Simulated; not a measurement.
# CH3Al (singlet): trial inputs and their diagnosis at distance Al1–H3 = 3.444 Å

2 inputs are run for CH3Al (singlet) as typed; the log has to tell whether the result can be used and what must change.

The runs use an electronic-structure code, Gaussian basis; the settings change from run to run.

23 further runs of the same task are left out: 2 for a known fault of the program, 16 that didn't finish, 5 set aside as unsound or not needed.

### Step 1. The geometry

The geometry derives from a PBE0/def2-TZVP stationary point (not a proven minimum). One bond is set to the value named and the two fragments are kept rigid.

5 atoms, charge 0, spin multiplicity 1.

Atoms are counted from 1 here; the program's logs count them from 0.

Bond lengths: Al1–C2 1.845 Å, Al1–H4 1.583 Å, C2–H5 1.084 Å. Angles: C2–Al1–H4 115.2°, Al1–C2–H5 180.0°.

Coordinates:

| atom | x (Å) | y (Å) | z (Å) |
| --- | --- | --- | --- |
| Al1 | 0.00000 | -0.04041 | 0.54640 |
| C2 | 0.00000 | -0.04041 | -1.29865 |
| H3 | 0.00000 | 3.07662 | 2.01107 |
| H4 | 0.00000 | -1.47289 | 1.21951 |
| H5 | 0.00000 | -0.04041 | -2.38234 |

### Step 2. Input 1

in.yaml reads:

```yaml
crystal:
  periodic: [false, false, false]
  atoms:
    - {symbol: Al, position_ang: [0.000000, -0.040411, 0.546399]}
    - {symbol: C, position_ang: [0.000000, -0.040411, -1.298648]}
    - {symbol: H, position_ang: [0.000000, 3.076616, 2.011075]}
    - {symbol: H, position_ang: [0.000000, -1.472887, 1.219513]}
    - {symbol: H, position_ang: [0.000000, -0.040411, -2.382337]}
basis:
  gaussian: {orbitals: cc-pVDZ, point_charges: [{charge: 1.00, position_ang: [2.615, -0.939, -0.547]}]}
correlation: {active_space: {ras: {orbitals: [5, 0, 36], electrons: 30, max_holes: 2, max_particles: 2}, fixed_orbitals: true}}
output: {forces: true}
```

The run is started by

```sh
$ dft run in.yaml --threads 1 --pin off --events-out ev --progress --plain --max-ram 2393MiB
```

What it wrote:

```text
Functional definition: HF
  name "HF"
  cite "Fock, Z. Phys. 61, 126 (1930) doi:10.1007/BF01340294"
  parent pbe
  exchange = exact_x
  correlation = 0
444 factors; integrals over basis functions are off by at most 9.2e-4 eV
mean field evaluation 1: about -7638.1790 eV, gradient 4.7e1 eV
mean field evaluation 2: about -7638.1816 eV, gradient 4.7e1 eV
mean field evaluation 4: about -7649.7895 eV, gradient 1.1e1 eV
mean field evaluation 8: about -7652.2727 eV, gradient 1.0e0 eV
mean field evaluation 16: about -7652.2919 eV, gradient 2.0e-6 eV
mean field evaluation 32: about -7650.1069 eV, gradient 7.4e0 eV
mean field evaluation 64: about -7651.7093 eV, gradient 7.9e0 eV
mean field -7652.29189877 eV, -281.2165403701 hartree, gradient 2.0e-6 eV, S^2 0.000000; 4 other end points of the search recorded, 0 dependent functions left out
reference -7652.29189877 eV, -281.2165403701 hartree; 11, 11 occupied and 36, 36 virtual orbitals, 444 factors
Error: 30 electrons in 41 orbitals form no window around the highest filled level of the reference
```

Wall time 0.51 s (1 thread of Arm Neoverse V1, shared host).

Diagnosis: The run stopped with an error. The electron count of the restricted space is wrong. Cure: count the correlated electrons again.

### Step 3. Input 2

in.yaml reads:

```yaml
crystal:
  periodic: [false, false, false]
  atoms:
    - {symbol: Al, position_ang: [0.000000, -0.040411, 0.546399]}
    - {symbol: C, position_ang: [0.000000, -0.040411, -1.298648]}
    - {symbol: H, position_ang: [0.000000, 3.076616, 2.011075]}
    - {symbol: H, position_ang: [0.000000, -1.472887, 1.219513]}
    - {symbol: H, position_ang: [0.000000, -0.040411, -2.382337]}
basis:
  gaussian: {orbitals: cc-pVDZ}
magnetization: {spin_polarized: false, initial_magnetization: 1}
correlation: {method: ccsd_t, electrons: valence, diis_vectors: 4}
```

The command is unchanged.

What it wrote:

```text
Error: a molecule whose nuclei and cores have a total charge of 22 cannot have a net charge of 0 together with 1 unpaired electrons
```

It took 0.03 s on 1 thread of Arm Neoverse V1, shared host.

Diagnosis: The run was refused. The number of unpaired electrons doesn't fit the electron count. Fix: make charge and initial_magnetization agree.

### Step 4. How the runs ended

| input | level | ended | cause | time |
| --- | --- | --- | --- | --- |
| 1 | CISD/cc-pVDZ | stopped by an error | the electron count of the restricted space is wrong | 0.51 s |
| 2 | CCSD(T) on ROHF/cc-pVDZ | refused | the number of unpaired electrons doesn't fit the electron count | 0.03 s |

1 stopped by an error, 1 refused.
